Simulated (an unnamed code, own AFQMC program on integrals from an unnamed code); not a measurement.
# C₂N (doublet): AFQMC on the coupled-cluster ladder, cc-pVDZ

How near does AFQMC come to the top of the ladder for C₂N (doublet)?

Method: cc-pVDZ, frozen cores; program: unnamed code, Gaussian basis, and an in-house AFQMC program on its integrals; all values are calculated.

Plan: PBE (unrestricted); r2SCAN (unrestricted); PBE0 (unrestricted); B3LYP (unrestricted); wB97M-V (unrestricted); B2PLYP (unrestricted); CCSD(T) on UHF; CCSDT(Q) on UHF; CCSD(T) on UHF; MP2 on UHF; Phaseless AFQMC, CISD trial on UHF; CCSD(T) on ROHF; CCSDT(Q) on ROHF; Phaseless AFQMC, CISD trial on ROHF.

2 further runs of the same task are left out: 2 that didn't finish.

**1. The system**

The geometry is a PBE0/def2-TZVP stationary point (not a proven minimum) of the parent state, kept for this charge and spin.

3 atoms, charge 0, spin multiplicity 2.

Atoms are counted from 1 here; the program's logs count them from 0.

Bond lengths: C1–C2 1.310 Å, C2–N3 1.190 Å. Angles: C1–C2–N3 180.0°.

**2. PBE (unrestricted)**

Input file in.yaml:

```yaml
crystal:
  periodic: [false, false, false]
  atoms:
    - {symbol: C, position_ang: [0.000000, 0.000000, 1.269867]}
    - {symbol: C, position_ang: [0.000000, 0.000000, -0.039833]}
    - {symbol: N, position_ang: [0.000000, 0.000000, -1.230033]}
basis:
  gaussian: {orbitals: cc-pVDZ}
magnetization: {spin_polarized: true, initial_magnetization: 1}
hamiltonian: {xc: {name: PBE}}
output: {orbitals: {seedname: orbitals}}
```

The run is started by

```sh
> dft run in.yaml --threads 1 --pin off --events-out ev --progress --plain --max-ram 1843MiB
```

The program printed:

```text
Functional definition: PBE
  name "PBE"
  cite "Perdew, Burke & Ernzerhof, Phys. Rev. Lett. 77, 3865 (1996) doi:10.1103/PhysRevLett.77.3865"
  parent pbe
  parameter kappa = 0.804
  parameter beta = 0.06672455060314922
  exchange = pbe_x(kappa = kappa, mu = beta*pi^2/3)
  correlation = pbe_c(beta = beta)
558 factors; their error is unknown
mean field evaluation 1: about -3551.8169 eV, gradient 1.9e1 eV
mean field evaluation 2: about -3545.2153 eV, gradient 4.0e1 eV
mean field evaluation 4: about -3553.6498 eV, gradient 5.1e0 eV
mean field evaluation 8: about -3553.7564 eV, gradient 6.1e-2 eV
mean field evaluation 16: about -3553.7564 eV, gradient 5.7e-5 eV
mean field evaluation 32: about -3551.0972 eV, gradient 7.9e-2 eV
mean field evaluation 64: about -3552.0633 eV, gradient 1.5e0 eV
mean field evaluation 96: about -3551.8721 eV, gradient 4.3e-2 eV
mean field -3553.75640999 eV, -130.5981392445 hartree, gradient 5.7e-6 eV, S^2 0.756685; 11 other end points of the search recorded, 0 dependent functions left out
reference -3553.75642666 eV, -130.5981398573 hartree; 10, 9 occupied and 32, 33 virtual orbitals, 558 factors
Total energy: -3553.75642666 eV, -130.5981398573 hartree
```

Wall time 5.5 s (1 thread of Arm Neoverse V1, shared host); peak memory 0.34 GiB.

From the report: ⟨S²⟩ of the determinant 0.757 (pure doublet: 0.75).

**3. r2SCAN (unrestricted)**

in.yaml, as its differences from that of step 2:

```diff
@@ -9,3 +9,2 @@
 magnetization: {spin_polarized: true, initial_magnetization: 1}
-hamiltonian: {xc: {name: PBE}}
-output: {orbitals: {seedname: orbitals}}
+hamiltonian: {xc: {name: r2SCAN}}
```

The command is unchanged.

The program printed:

```text
Functional definition: r2SCAN
  name "r2SCAN"
  cite "Furness, Kaplan, Ning, Perdew & Sun, J. Phys. Chem. Lett. 11, 8208 (2020) doi:10.1021/acs.jpclett.0c02405"
  cite "Furness, Kaplan, Ning, Perdew & Sun, J. Phys. Chem. Lett. 11, 9248 (2020) doi:10.1021/acs.jpclett.0c03077"
  parent r2scan
  parameter k0 = 0.174
  parameter k1 = 0.065
  parameter a1 = 4.9479
  exchange = r2scan_x(k0 = k0, k1 = k1, a1 = a1)
  correlation = r2scan_c
558 factors; their error is unknown
mean field evaluation 1: about -3554.4654 eV, gradient 1.7e1 eV
mean field evaluation 2: about -3549.1630 eV, gradient 3.6e1 eV
mean field evaluation 4: about -3555.9355 eV, gradient 4.0e0 eV
mean field evaluation 8: about -3555.9992 eV, gradient 8.3e-2 eV
mean field evaluation 16: about -3555.9993 eV, gradient 3.2e-4 eV
mean field evaluation 32: about -3554.4654 eV, gradient 1.7e1 eV
mean field -3556.02095353 eV, -130.6813596847 hartree, gradient 2.4e-5 eV, S^2 0.964992; 5 other end points of the search recorded, 0 dependent functions left out
reference -3556.02095800 eV, -130.6813598490 hartree; 10, 9 occupied and 32, 33 virtual orbitals, 558 factors
Total energy: -3556.02095800 eV, -130.6813598490 hartree
```

It took 6.5 s on 1 thread of Arm Neoverse V1, shared host; peak memory 0.34 GiB.

From the report: ⟨S²⟩ of the determinant 0.965 (pure doublet: 0.75).

**4. PBE0 (unrestricted)**

in.yaml, as its differences from that of step 3:

```diff
@@ -9,2 +9,3 @@
 magnetization: {spin_polarized: true, initial_magnetization: 1}
-hamiltonian: {xc: {name: r2SCAN}}
+hamiltonian: {xc: {name: PBE0}}
+output: {orbitals: {seedname: orbitals}}
```

Launched as before.

The program printed (excerpt; [...] marks lines left out):

```text
Functional definition: PBE0
  name "PBE0"
  cite "Adamo & Barone, J. Chem. Phys. 110, 6158 (1999) doi:10.1063/1.478522"
  cite "Perdew, Burke & Ernzerhof, Phys. Rev. Lett. 77, 3865 (1996) doi:10.1103/PhysRevLett.77.3865"
  parent pbe
[...]
404 factors; integrals over basis functions are off by at most 1.2e-3 eV
[...]
mean field -3553.69814741 eV, -130.5959981344 hartree, gradient 2.2e-6 eV, S^2 0.782458; 4 other end points of the search recorded, 0 dependent functions left out
reference -3553.69815984 eV, -130.5959985912 hartree; 10, 9 occupied and 32, 33 virtual orbitals, 404 factors
Total energy: -3553.69815984 eV, -130.5959985912 hartree
```

It took 3.4 s on 1 thread of Arm Neoverse V1, shared host; peak memory 0.34 GiB.

From the report: ⟨S²⟩ of the determinant 0.782 (pure doublet: 0.75).

**5. B3LYP (unrestricted)**

in.yaml, as its differences from that of step 4:

```diff
@@ -9,3 +9,2 @@
 magnetization: {spin_polarized: true, initial_magnetization: 1}
-hamiltonian: {xc: {name: PBE0}}
-output: {orbitals: {seedname: orbitals}}
+hamiltonian: {xc: {name: B3LYP}}
```

The command is unchanged.

The program printed (excerpt; [...] marks lines left out):

```text
Functional definition: B3LYP
  name "B3LYP"
  cite "Stephens, Devlin, Chabalowski & Frisch, J. Phys. Chem. 98, 11623 (1994) doi:10.1021/j100096a001"
  cite "Becke, Phys. Rev. A 38, 3098 (1988) doi:10.1103/PhysRevA.38.3098"
  cite "Lee, Yang & Parr, Phys. Rev. B 37, 785 (1988) doi:10.1103/PhysRevB.37.785"
  cite "Vosko, Wilk & Nusair, Can. J. Phys. 58, 1200 (1980) doi:10.1139/p80-159"
[...]
404 factors; integrals over basis functions are off by at most 1.2e-3 eV
[...]
mean field -3558.11361249 eV, -130.7582634831 hartree, gradient 3.5e-6 eV, S^2 0.765023; 1 other end points of the search recorded, 0 dependent functions left out
reference -3558.11375176 eV, -130.7582686010 hartree; 10, 9 occupied and 32, 33 virtual orbitals, 404 factors
Total energy: -3558.11375176 eV, -130.7582686010 hartree
```

Wall time 1.5 s (1 thread of Arm Neoverse V1, shared host); peak memory 0.34 GiB.

From the report: ⟨S²⟩ of the determinant 0.765 (pure doublet: 0.75).

**6. wB97M-V (unrestricted)**

in.yaml, as its differences from that of step 5:

```diff
@@ -9,2 +9,3 @@
 magnetization: {spin_polarized: true, initial_magnetization: 1}
-hamiltonian: {xc: {name: B3LYP}}
+hamiltonian: {xc: {name: wB97M-V}}
+output: {orbitals: {seedname: orbitals}}
```

Same command.

The program printed (excerpt; [...] marks lines left out):

```text
Functional definition: wB97M-V
  name "wB97M-V"
  cite "Mardirossian & Head-Gordon, J. Chem. Phys. 144, 214110 (2016) doi:10.1063/1.4952647"
  cite "Becke, J. Chem. Phys. 107, 8554 (1997) doi:10.1063/1.475007"
  cite "Vydrov & Van Voorhis, J. Chem. Phys. 133, 244103 (2010) doi:10.1063/1.3521275"
  # Of w^i u^j: cxij and so on, Table III.
[...]
  gx(w, u) = 1 - cx + cx01*u + cx10*w
  gss(w, u) = css00 + css04*u^4 + css10*w + css20*w^2 + css43*w^4*u^3
  gos(w, u) = cos00 + cos10*w + (cos20 + cos21*u)*w^2 + (cos60 + cos61*u)*w^6
[...]
      + integral(e_c_pw_mod_opposite_spin*gos(b97_w_opposite, b97_u_opposite)) + vv10(b, c)
404 factors; integrals over basis functions are off by at most 1.2e-3 eV
108 factors; integrals over basis functions are off by at most 4.2e-5 eV
[...]
mean field -3557.03976454 eV, -130.7188002988 hartree, gradient 4.2e-5 eV, S^2 0.766052; 1 other end points of the search recorded, 0 dependent functions left out
reference -3557.03978375 eV, -130.7188010045 hartree; 10, 9 occupied and 32, 33 virtual orbitals, 404 factors
Total energy: -3557.03978375 eV, -130.7188010045 hartree
```

It took 4.6 s on 1 thread of Arm Neoverse V1, shared host; peak memory 0.34 GiB.

From the report: ⟨S²⟩ of the determinant 0.766 (pure doublet: 0.75).

**7. B2PLYP (unrestricted)**

in.yaml, as its differences from that of step 6:

```diff
@@ -9,3 +9,3 @@
 magnetization: {spin_polarized: true, initial_magnetization: 1}
-hamiltonian: {xc: {name: wB97M-V}}
-output: {orbitals: {seedname: orbitals}}
+hamiltonian: {xc: {name: B2PLYP}}
+correlation: {electrons: outside_noble_gas}
```

Same command.

The program printed (excerpt; [...] marks lines left out):

```text
Functional definition: B2PLYP
  name "B2PLYP"
  cite "Grimme, J. Chem. Phys. 124, 034108 (2006) doi:10.1063/1.2148954"
  cite "Becke, Phys. Rev. A 38, 3098 (1988) doi:10.1103/PhysRevA.38.3098"
  cite "Lee, Yang & Parr, Phys. Rev. B 37, 785 (1988) doi:10.1103/PhysRevB.37.785"
[...]
404 factors; integrals over basis functions are off by at most 1.2e-3 eV
[...]
mean field -3551.38188228 eV, -130.5108769606 hartree, gradient 3.7e-6 eV, S^2 0.817863; 6 other end points of the search recorded, 0 dependent functions left out
3 core orbitals not correlated: weight in the atoms' cores, before any rotation towards them, 1.000 or more for the frozen orbitals, at most 0.000 for the correlated occupied ones
reference -3551.38197007 eV, -130.5108801869 hartree; 7, 6 occupied and 32, 33 virtual orbitals, 404 factors
second order -12.20241544 eV of doubles, -0.00000000 eV of singles
Total energy: -3554.67662224 eV, -130.6319564209 hartree
```

It took 4.4 s on 1 thread of Arm Neoverse V1, shared host; peak memory 0.34 GiB.

From the report: ⟨S²⟩ of the determinant 0.818 (pure doublet: 0.75).

**8. CCSD(T) on UHF**

in.yaml, as its differences from that of step 7:

```diff
@@ -9,3 +9,2 @@
 magnetization: {spin_polarized: true, initial_magnetization: 1}
-hamiltonian: {xc: {name: B2PLYP}}
-correlation: {electrons: outside_noble_gas}
+correlation: {method: ccsd_t, electrons: outside_noble_gas, hamiltonian_folder: ham}
```

Launched as before.

The program printed (excerpt; [...] marks lines left out):

```text
Functional definition: HF
  name "HF"
  cite "Fock, Z. Phys. 61, 126 (1930) doi:10.1007/BF01340294"
  parent pbe
[...]
404 factors; integrals over basis functions are off by at most 1.2e-3 eV
[...]
mean field -3538.21349455 eV, -130.0269476374 hartree, gradient 3.8e-6 eV, S^2 1.352986; 15 other end points of the search recorded, 0 dependent functions left out
determinant -3538.21349455 eV, -130.0269476374 hartree, with singles and doubles -3548.04682036 eV, -130.3883156959 hartree
determinant -3536.49582946 eV, -129.9638246098 hartree, with singles and doubles -3546.30228201 eV, -130.3242050940 hartree
determinant -3536.45495858 eV, -129.9623226326 hartree, with singles and doubles -3546.18377014 eV, -130.3198498629 hartree
determinant -3535.23701288 eV, -129.9175639537 hartree, with singles and doubles -3545.11939843 eV, -130.2807349242 hartree
determinant -3535.12817011 eV, -129.9135640557 hartree, with singles and doubles -3544.04004446 eV, -130.2410693972 hartree
determinant -3538.17403886 eV, -130.0254976674 hartree, with singles and doubles -3548.11438460 eV, -130.3907986356 hartree
3 core orbitals not correlated: weight in the atoms' cores, before any rotation towards them, 1.000 or more for the frozen orbitals, at most 0.000 for the correlated occupied ones
reference -3538.21349455 eV, -130.0269476374 hartree; 7, 6 occupied and 32, 33 virtual orbitals, 404 factors
second order -8.40783732 eV of doubles, -0.00000000 eV of singles
cycle   1  -9.84377778 eV  change   -1.0e-2 eV  update   1.2e-2
[...]
cycle  13  -9.91111776 eV  change   -7.2e-6 eV  update   1.3e-5
perturbative correction -0.47494296 eV, -0.0174538320 hartree
Total energy: -3548.59955527 eV, -130.4086283289 hartree
```

Run time: 7.5 s. Hardware: 1 thread of Arm Neoverse V1, shared host; peak memory 0.34 GiB.

From the report: ⟨S²⟩ of the determinant 1.353 (pure doublet: 0.75); correlation -10.3861 eV; T1 0.083; largest double amplitude 0.08. The determinant is far from a pure spin state, so its energy mixes those of several spin states (harmless only where they are near-degenerate, as at dissociation).

This run also writes the integrals to the folder ham.

**9. CCSDT(Q) on UHF**

in.yaml, as its differences from that of step 8:

```diff
@@ -9,2 +9,2 @@
 magnetization: {spin_polarized: true, initial_magnetization: 1}
-correlation: {method: ccsd_t, electrons: outside_noble_gas, hamiltonian_folder: ham}
+correlation: {method: ccsdt_q, electrons: outside_noble_gas}
```

Launched as before.

The program printed (excerpt; [...] marks lines left out):

```text
Functional definition: HF
  name "HF"
  cite "Fock, Z. Phys. 61, 126 (1930) doi:10.1007/BF01340294"
  parent pbe
[...]
742 factors; integrals over basis functions are off by at most 1.7e-7 eV
[...]
mean field -3538.21352464 eV, -130.0269487431 hartree, gradient 3.8e-6 eV, S^2 1.352986; 15 other end points of the search recorded, 0 dependent functions left out
determinant -3538.21352464 eV, -130.0269487431 hartree, with singles and doubles -3548.04685400 eV, -130.3883169321 hartree
determinant -3536.49586256 eV, -129.9638258261 hartree, with singles and doubles -3546.30231300 eV, -130.3242062327 hartree
determinant -3536.45499002 eV, -129.9623237880 hartree, with singles and doubles -3546.18380077 eV, -130.3198509885 hartree
determinant -3535.23704514 eV, -129.9175651391 hartree, with singles and doubles -3545.11943310 eV, -130.2807361981 hartree
determinant -3535.12820054 eV, -129.9135651738 hartree, with singles and doubles -3544.04007929 eV, -130.2410706774 hartree
determinant -3538.17406863 eV, -130.0254987618 hartree, with singles and doubles -3548.11441863 eV, -130.3907998863 hartree
3 core orbitals not correlated: weight in the atoms' cores, before any rotation towards them, 1.000 or more for the frozen orbitals, at most 0.000 for the correlated occupied ones
reference -3538.21352464 eV, -130.0269487431 hartree; 7, 6 occupied and 32, 33 virtual orbitals, 742 factors
second order -8.40784877 eV of doubles, -0.00000000 eV of singles
cycle   1  -8.85219107 eV  change   -4.4e-1 eV  update   1.3e-1
[...]
cycle  39  -10.45235978 eV  change   -1.7e-7 eV  update   4.1e-7
perturbative correction -0.06396234 eV, -0.0023505725 hartree
Total energy: -3548.72984676 eV, -130.4134164528 hartree
```

Wall time 56 s (1 thread of Arm Neoverse V1, shared host); peak memory 0.46 GiB.

From the report: ⟨S²⟩ of the determinant 1.353 (pure doublet: 0.75); correlation -10.5163 eV; T1 0.092; largest double amplitude 0.09. The determinant is far from a pure spin state, so its energy mixes those of several spin states (harmless only where they are near-degenerate, as at dissociation).

**10. CCSD(T) on UHF**

in.yaml, as its differences from that of step 9:

```diff
@@ -7,4 +7,4 @@
 basis:
-  gaussian: {orbitals: cc-pVDZ}
+  gaussian: {orbitals: def2-TZVPP}
 magnetization: {spin_polarized: true, initial_magnetization: 1}
-correlation: {method: ccsdt_q, electrons: outside_noble_gas}
+correlation: {method: ccsd_t, electrons: outside_noble_gas}
```

Launched as before.

The program printed (excerpt; [...] marks lines left out):

```text
Functional definition: HF
  name "HF"
  cite "Fock, Z. Phys. 61, 126 (1930) doi:10.1007/BF01340294"
  parent pbe
[...]
591 factors; integrals over basis functions are off by at most 1.2e-3 eV
[...]
mean field -3539.17341965 eV, -130.0622242341 hartree, gradient 5.6e-6 eV, S^2 1.367199; 15 other end points of the search recorded, 0 dependent functions left out
determinant -3539.17341965 eV, -130.0622242341 hartree, with singles and doubles -3550.97998591 eV, -130.4961075415 hartree
determinant -3537.47995929 eV, -129.9999907140 hartree, with singles and doubles -3549.22383090 eV, -130.4315700352 hartree
determinant -3537.41504138 eV, -129.9976050247 hartree, with singles and doubles -3549.07020648 eV, -130.4259244419 hartree
determinant -3536.22919026 eV, -129.9540257998 hartree, with singles and doubles -3548.10373018 eV, -130.3904070929 hartree
determinant -3536.21983648 eV, -129.9536820546 hartree, with singles and doubles -3547.14087190 eV, -130.3550227039 hartree
determinant -3539.13557065 eV, -130.0608333091 hartree, with singles and doubles -3551.06388321 eV, -130.4991907106 hartree
3 core orbitals not correlated: weight in the atoms' cores, before any rotation towards them, 1.000 or more for the frozen orbitals, at most 0.000 for the correlated occupied ones
reference -3539.17341965 eV, -130.0622242341 hartree; 7, 6 occupied and 83, 84 virtual orbitals, 591 factors
second order -10.41478600 eV of doubles, -0.00000000 eV of singles
cycle   1  -11.71590036 eV  change   -9.3e-1 eV  update   2.8e-2
[...]
cycle  14  -11.83347548 eV  change    1.4e-5 eV  update   1.4e-5
perturbative correction -0.68868174 eV, -0.0253085872 hartree
Total energy: -3551.69557687 eV, -130.5224050242 hartree
```

Run time: 36 s. Hardware: 1 thread of Arm Neoverse V1, shared host; peak memory 0.43 GiB.

From the report: ⟨S²⟩ of the determinant 1.367 (pure doublet: 0.75); correlation -12.5222 eV; T1 0.083; largest double amplitude 0.07. The determinant is far from a pure spin state, so its energy mixes those of several spin states (harmless only where they are near-degenerate, as at dissociation).

**11. MP2 on UHF**

in.yaml, as its differences from that of step 10:

```diff
@@ -7,4 +7,4 @@
 basis:
-  gaussian: {orbitals: def2-TZVPP}
+  gaussian: {orbitals: "def2-QZVPP.json"}
 magnetization: {spin_polarized: true, initial_magnetization: 1}
-correlation: {method: ccsd_t, electrons: outside_noble_gas}
+correlation: {method: mp2, electrons: outside_noble_gas}
```

Same command.

The program printed (excerpt; [...] marks lines left out):

```text
Functional definition: HF
  name "HF"
  cite "Fock, Z. Phys. 61, 126 (1930) doi:10.1007/BF01340294"
  parent pbe
[...]
1060 factors; integrals over basis functions are off by at most 7.7e-4 eV
[...]
mean field -3539.30527139 eV, -130.0670696962 hartree, gradient 2.5e-6 eV, S^2 1.370213; 12 other end points of the search recorded, 0 dependent functions left out
3 core orbitals not correlated: weight in the atoms' cores, before any rotation towards them, 1.000 or more for the frozen orbitals, at most 0.000 for the correlated occupied ones
reference -3539.30527139 eV, -130.0670696962 hartree; 7, 6 occupied and 161, 162 virtual orbitals, 1060 factors
second order -11.18181705 eV of doubles, -0.00000000 eV of singles
Total energy: -3550.48708843 eV, -130.4779938933 hartree
```

Run time: 57 s. Hardware: 1 thread of Arm Neoverse V1, shared host; peak memory 0.34 GiB.

From the report: ⟨S²⟩ of the determinant 1.370 (pure doublet: 0.75). The determinant is far from a pure spin state, so its energy mixes those of several spin states (harmless only where they are near-degenerate, as at dissociation).

**12. Phaseless AFQMC, CISD trial on UHF**

It reads the integrals that the CCSD(T) run on this determinant wrote.

The run is started by

```sh
> afqmc ham --method phaseless --trial cisd --walkers 60 --populations 1 --least-time 40 --time-step 0.005 --steps-per-block 50 --equilibration-blocks 28 --max-blocks 300 --target-error 0.00043 --factor-cut 1e-05 --start spin_pure --seed 5193 --release-times 0.24,0.51,0.99,1.62,2.4 --release-step 0.03 --release-every 4 --taylor-order 6
```

The program printed:

```text
orbitals 39  electrons 7 6  factors 301 of 404
reference energy -130.02694764 Eh
CCSD correlation -0.36422711 Eh in 22 cycles, weight of the determinant in the CISD state 0.7094
energy of the start -130.327835 Eh
 block  time / (1/Eh)  mean weight  energy / Eh
     1     0.250  1.0004  -130.358055
     2     0.500  1.0030  -130.383081
     3     0.750  0.9988  -130.401972
     4     1.000  0.9979  -130.396791
     5     1.250  0.9993  -130.405760
     6     1.500  1.0005  -130.394019
     7     1.750  0.9994  -130.400490
     8     2.000  0.9990  -130.395753
     9     2.250  0.9989  -130.413492
    10     2.500  0.9992  -130.426956
    17     4.250  0.9985  -130.460312
    25     6.250  0.9998  -130.400573
    33     8.250  0.9997  -130.416238
    41    10.250  0.9970  -130.391382
    49    12.250  1.0022  -130.413449
    57    14.250  1.0000  -130.389908
    65    16.250  1.0020  -130.429966
    73    18.250  1.0003  -130.411376
    81    20.250  0.9991  -130.417585
    89    22.250  0.9960  -130.411768
    97    24.250  0.9980  -130.417993
   105    26.250  1.0010  -130.411962
   113    28.250  0.9986  -130.420258
   121    30.250  0.9986  -130.398601
   129    32.250  1.0043  -130.424755
   137    34.250  1.0001  -130.398616
   145    36.250  0.9996  -130.409717
   153    38.250  0.9984  -130.400343
   161    40.250  1.0010  -130.418803
   169    42.250  0.9963  -130.425751
   177    44.250  0.9999  -130.411588
   185    46.250  1.0011  -130.411803
   193    48.250  1.0001  -130.430588
   201    50.250  0.9984  -130.395104
   209    52.250  1.0027  -130.418500
   217    54.250  0.9987  -130.414958
   225    56.250  1.0018  -130.454149
   233    58.250  1.0012  -130.401982
   241    60.250  1.0001  -130.401840
   249    62.250  1.0021  -130.427649
   257    64.250  1.0026  -130.427153
   265    66.250  0.9989  -130.397911
   273    68.250  0.9987  -130.402347
   281    70.250  1.0032  -130.457138
   289    72.250  0.9985  -130.411858
   297    74.250  1.0015  -130.396746
   305    76.250  1.0032  -130.405096
   313    78.250  0.9996  -130.420247
   321    80.250  0.9998  -130.436012
blocks merged  error / Eh  count
     1  0.000820  300
     2  0.001016  150
     4  0.001255  75
     8  0.001614  37
    16  0.001915  18
    32  0.001838  9
released: time / (1/Eh)  energy / Eh  error  mean overlap
  0.24  -130.412391  0.001484  1.0012
  0.51  -130.410226  0.001561  1.0247
  0.99  -130.412223  0.001643  1.0166
  1.62  -130.411730  0.001602  1.0284
  2.40  -130.411140  0.002860  1.0146
energy -130.412868 +/- 0.001915 Eh
```

Energy -3548.7149 ± 0.0521 eV. The run doesn't count as converged. Caveats: constraint bias not in the error; error above the target.

[end of part 1 of 2]
